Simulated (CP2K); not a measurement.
# wB97X/def2-TZVPP run of H2CO (formaldehyde)

Aim: the vertical ionisation energy of H2CO (formaldehyde) at wB97X/def2-TZVPP, from 2 runs. 

The calculation is run with CP2K 2026.2.

1 further run of the same task is left out (set aside as unsound or not needed).

**What was measured.**

From NIST CCCBDB, for the gas: vertical ionisation energy 10.88 eV; dipole moment 2.33 D.

The results are compared with them further down.

## (1) Starting point

The species is H2CO (4 atoms), meant as a singlet with charge 0. SMILES: `C=O`. The shape is that of a PBE0-D4/def2-TZVP optimisation.

Bond lengths: C1–O2 1.195 Å, C1–H3 1.109 Å, C1–H4 1.109 Å. Angles: O2–C1–H3 122.0°, O2–C1–H4 122.0°, H3–C1–H4 116.0°.

## (2) A single-point energy at wB97X/def2-TZVPP

mol.inp

```
&GLOBAL
    PROJECT mol
    RUN_TYPE ENERGY
    PRINT_LEVEL MEDIUM
&END GLOBAL

&FORCE_EVAL
    METHOD Quickstep
    &DFT
        BASIS_SET_FILE_NAME ./def2_tzvpp.basis
        POTENTIAL_FILE_NAME POTENTIAL
        CHARGE 0
        MULTIPLICITY 1
        &QS
            METHOD GAPW
            EPS_DEFAULT 1.0E-10
        &END QS
        &MGRID
            CUTOFF 280
            REL_CUTOFF 50
            NGRIDS 4
        &END MGRID
        # isolated system
        &POISSON
            PERIODIC NONE
            POISSON_SOLVER MULTIPOLE
        &END POISSON
        &SCF
            SCF_GUESS ATOMIC
            EPS_SCF 1.0E-07
            MAX_SCF 100
            ADDED_MOS 10
            &DIAGONALIZATION
                ALGORITHM STANDARD
            &END DIAGONALIZATION
            &MIXING
                METHOD DIRECT_P_MIXING
                ALPHA 0.4
            &END MIXING
        &END SCF
        &XC
            &XC_FUNCTIONAL
                &HYB_GGA_XC_WB97X
                &END HYB_GGA_XC_WB97X
            &END XC_FUNCTIONAL
            &HF
                FRACTION 1.0
                &SCREENING
                    EPS_SCHWARZ 1.0E-10
                    SCREEN_ON_INITIAL_P F
                &END SCREENING
                &INTERACTION_POTENTIAL
                    POTENTIAL_TYPE MIX_CL
                    SCALE_COULOMB 0.157706
                    SCALE_LONGRANGE 0.842294
                    OMEGA 0.3
                &END INTERACTION_POTENTIAL
                &MEMORY
                    MAX_MEMORY 1050
                &END MEMORY
            &END HF
        &END XC
        &PRINT
            &MOMENTS
                PERIODIC F
                REFERENCE COM
                MAX_MOMENT 1
            &END MOMENTS
            &MO ON
                ENERGIES T
                OCCUPATION_NUMBERS T
                NDIGITS 6
                &EACH
                    QS_SCF 0
                &END EACH
                ADD_LAST NUMERIC
            &END MO
            &LOWDIN ON
            &END LOWDIN
            &HIRSHFELD OFF
            &END HIRSHFELD
            &MO_MOLDEN ON
                NDIGITS 8
            &END MO_MOLDEN
        &END PRINT
    &END DFT
    &SUBSYS
        # vacuum box
        &CELL
            ABC [angstrom] 8.2 8.7 8.6
            PERIODIC NONE
        &END CELL
        &COORD
            C      4.023600     4.618900     4.291300
            O      4.718400     5.165500     5.095900
            H      3.481600     5.180800     3.504100
            H      3.882100     3.519200     4.287100
        &END COORD
        &KIND C
            BASIS_SET def2-TZVPP
            POTENTIAL ALL
            LEBEDEV_GRID 194
            RADIAL_GRID 100
        &END KIND
        &KIND O
            BASIS_SET def2-TZVPP
            POTENTIAL ALL
            LEBEDEV_GRID 194
            RADIAL_GRID 100
        &END KIND
        &KIND H
            BASIS_SET def2-TZVPP
            POTENTIAL ALL
            LEBEDEV_GRID 194
            RADIAL_GRID 100
        &END KIND
    &END SUBSYS
&END FORCE_EVAL
```

Command:

```console
$ OMP_NUM_THREADS=1 cp2k.psmp -i mol.inp -o mol.out
```

What it wrote:

```text
CP2K| version string:                                       CP2K version 2026.2
[...]
 GLOBAL| Method name                                                        CP2K
[...]
 GLOBAL| Run type                                                         ENERGY
[...]
 DFT| Spin restricted Kohn-Sham (RKS) calculation                            RKS
 DFT| Multiplicity                                                             1
[...]
 DFT| Charge                                                                   0
[...]
 FUNCTIONAL| HYB_GGA_XC_WB97X:
[...]
 QS| Method:                                                                GAPW
[...]
 QS| Density cutoff [a.u.]:                                                140.0
[...]
 QS| Relative density cutoff [a.u.]:                                        25.0
[...]
                             - Atoms:                                          4
[...]
                             - Spherical basis functions:                     90
[...]
 Number of electrons:                                                         16
[...]
     1 P_Mix/Diag. 0.40E+00    3.9     0.35700177      -114.7456353267 -1.15E+02
[...]
    16 DIIS/Diag.  0.94E-07    0.8     0.00000003      -114.5184354059 -5.68E-14
  *** SCF run converged in    16 steps ***
[...]
  Overlap energy of the core charge distribution:               0.00000381519747
  Self energy of the core charge distribution:               -104.84381476465852
  Core Hamiltonian energy:                                    -12.76844904147818
  Hartree energy:                                              31.01058333787589
  Exchange-correlation energy:                                 -3.16358528666560
  Hartree-Fock Exchange energy:                                -4.34653768741493
[...]
                     Mulliken Population Analysis
 #  Atom  Element  Kind  Atomic population                           Net charge
       1     C        1          5.873838                              0.126162
       2     O        2          8.286964                             -0.286964
       3     H        3          0.919791                              0.080209
       4     H        3          0.919407                              0.080593
 # Total charge                             16.000000                 -0.000000
[...]
  Dipole moment [Debye]
    X= -0.1400179E+01 Y= -0.1101215E+01 Z= -0.1617893E+01  Total=      2.4063985
 ENERGY| Total FORCE_EVAL ( QS ) energy [hartree]           -114.518435405909969
[...]
```

Wall time 16 s (1 thread of Arm Neoverse V2, shared host); peak memory 0.48 GiB.

## (3) The doublet cation, same level

job.inp

```
&FORCE_EVAL
  METHOD QS
  &DFT
    BASIS_SET_FILE_NAME ./def2_tzvpp.basis
    POTENTIAL_FILE_NAME POTENTIAL
    CHARGE 1
    MULTIPLICITY 2
    UNRESTRICTED_KOHN_SHAM T
    # Quickstep
    &QS
      METHOD GAPW
      EPS_DEFAULT 1.0E-10
    &END QS
    &MGRID
      CUTOFF 280
      REL_CUTOFF 50
      NGRIDS 4
    &END MGRID
    # isolated system
    &POISSON
      PERIODIC NONE
      POISSON_SOLVER MULTIPOLE
    &END POISSON
    # self-consistent field
    &SCF
      SCF_GUESS ATOMIC
      EPS_SCF 1.0E-06
      MAX_SCF 40
      &OT ON
        MINIMIZER DIIS
        PRECONDITIONER FULL_SINGLE_INVERSE
      &END OT
      &OUTER_SCF
        EPS_SCF 1.0E-06
        MAX_SCF 8
      &END OUTER_SCF
    &END SCF
    &XC
      &XC_FUNCTIONAL
        &HYB_GGA_XC_WB97X
        &END HYB_GGA_XC_WB97X
      &END XC_FUNCTIONAL
      &HF
        FRACTION 1.0
        &SCREENING
          EPS_SCHWARZ 1.0E-10
          SCREEN_ON_INITIAL_P F
        &END SCREENING
        &INTERACTION_POTENTIAL
          POTENTIAL_TYPE MIX_CL
          SCALE_COULOMB 0.157706
          SCALE_LONGRANGE 0.842294
          OMEGA 0.3
        &END INTERACTION_POTENTIAL
        &MEMORY
          MAX_MEMORY 1050
        &END MEMORY
      &END HF
    &END XC
    &PRINT
      &MOMENTS
        PERIODIC F
        REFERENCE COM
        MAX_MOMENT 1
      &END MOMENTS
      &MO_CUBES
        NLUMO 3
        NHOMO -1
        WRITE_CUBE F
      &END MO_CUBES
      &LOWDIN ON
      &END LOWDIN
      &HIRSHFELD OFF
      &END HIRSHFELD
      &MO_MOLDEN ON
        NDIGITS 8
        NLUMO 3
      &END MO_MOLDEN
    &END PRINT
  &END DFT
  &SUBSYS
    # box in angstrom
    &CELL
      ABC [angstrom] 8.2 8.7 8.6
      PERIODIC NONE
    &END CELL
    &COORD
      UNIT bohr
      C     -0.0052912    -0.0041574    -0.0062361
      O      1.3076905     1.0287669     1.5142375
      H     -1.0295228     1.0576797    -1.4938285
      H     -0.2726875    -2.0822892    -0.0141729
    &END COORD
    &TOPOLOGY
      &CENTER_COORDINATES
      &END CENTER_COORDINATES
    &END TOPOLOGY
    &KIND C
      BASIS_SET def2-TZVPP
      POTENTIAL ALL
      LEBEDEV_GRID 194
      RADIAL_GRID 100
    &END KIND
    &KIND O
      BASIS_SET def2-TZVPP
      POTENTIAL ALL
      LEBEDEV_GRID 194
      RADIAL_GRID 100
    &END KIND
    &KIND H
      BASIS_SET def2-TZVPP
      POTENTIAL ALL
      LEBEDEV_GRID 194
      RADIAL_GRID 100
    &END KIND
  &END SUBSYS
&END FORCE_EVAL

&GLOBAL
  PROJECT job
  RUN_TYPE ENERGY
  PRINT_LEVEL MEDIUM
&END GLOBAL
```

Command:

```console
$ OMP_NUM_THREADS=1 cp2k.psmp -i job.inp -o job.out
```

What it wrote:

```text
CP2K| version string:                                       CP2K version 2026.2
[...]
 GLOBAL| Method name                                                        CP2K
[...]
 GLOBAL| Run type                                                         ENERGY
[...]
 DFT| Spin unrestricted (spin-polarized) Kohn-Sham calculation               UKS
 DFT| Multiplicity                                                             2
[...]
 DFT| Charge                                                                   1
[...]
 FUNCTIONAL| HYB_GGA_XC_WB97X:
[...]
 QS| Method:                                                                GAPW
[...]
 QS| Density cutoff [a.u.]:                                                140.0
[...]
 QS| Relative density cutoff [a.u.]:                                        25.0
[...]
                             - Atoms:                                          4
[...]
                             - Spherical basis functions:                     90
[...]
 Number of electrons:                                                          8
[...]
     1 OT DIIS     0.80E-01    4.6     0.35458280      -110.1252566740 -1.10E+02
[...]
    19 OT DIIS     0.80E-01    1.6     0.00000096      -114.1212407902 -4.04E-11
  *** SCF run converged in    19 steps ***
[...]
  Overlap energy of the core charge distribution:               0.00000381519918
  Self energy of the core charge distribution:               -104.84381476465852
  Core Hamiltonian energy:                                    -13.26905870843705
  Hartree energy:                                              31.67633986245525
  Exchange-correlation energy:                                 -2.99112743798107
  Hartree-Fock Exchange energy:                                -4.17410254700844
[...]
                     Mulliken Population Analysis
 #  Atom  Element  Kind  Atomic population (alpha,beta) Net charge  Spin moment
       1     C        1         2.797126     2.876108     0.326766    -0.078982
       2     O        2         4.318957     3.487461     0.193582     0.831496
       3     H        3         0.442098     0.318336     0.239567     0.123762
       4     H        3         0.441820     0.318095     0.240085     0.123724
 # Total charge and spin        8.000000     7.000000     1.000000     1.000000
[...]
  Dipole moment [Debye]
    X= -0.2031499E+01 Y= -0.1596799E+01 Z= -0.2350845E+01  Total=      3.4933114
[...]
 HOMO - LUMO gap [eV] :   12.675246
 ENERGY| Total FORCE_EVAL ( QS ) energy [hartree]           -114.121240790207267
[...]
```

It took 2.6 min on 1 thread of Arm Neoverse V2, shared host; peak memory 0.56 GiB.

## (4) Summary of results

At wB97X/def2-TZVPP:

```
                                          quantity          value
                        singlet H2CO: total energy  -114.51844 Eh
                       singlet H2CO: dipole moment         2.41 D
                         singlet H2CO: HOMO energy      -10.27 eV
                         singlet H2CO: LUMO energy        1.21 eV
                       singlet H2CO: HOMO–LUMO gap       11.48 eV
                      doublet cation: total energy  -114.12124 Eh
doublet cation: HOMO energy (highest over α and β)      -21.66 eV
 doublet cation: LUMO energy (lowest over α and β)      -11.31 eV
                              doublet cation: ⟨S²⟩          0.759
vertical ionisation energy (to the doublet cation)      10.808 eV
```

The vertical ionisation energy comes to 10.81 eV (1043 kJ/mol). The negative HOMO energy of the first species, 10.27 eV, lies 0.54 eV below that difference. The measured vertical value is 10.88 eV (NIST CCCBDB): this level is 0.07 eV (0.7 %) too low. At wB97X/def2-TZVPP: Experiment gives 2.33 D for the dipole moment (NIST CCCBDB), so the computed value is 0.08 D (3 %) too high.
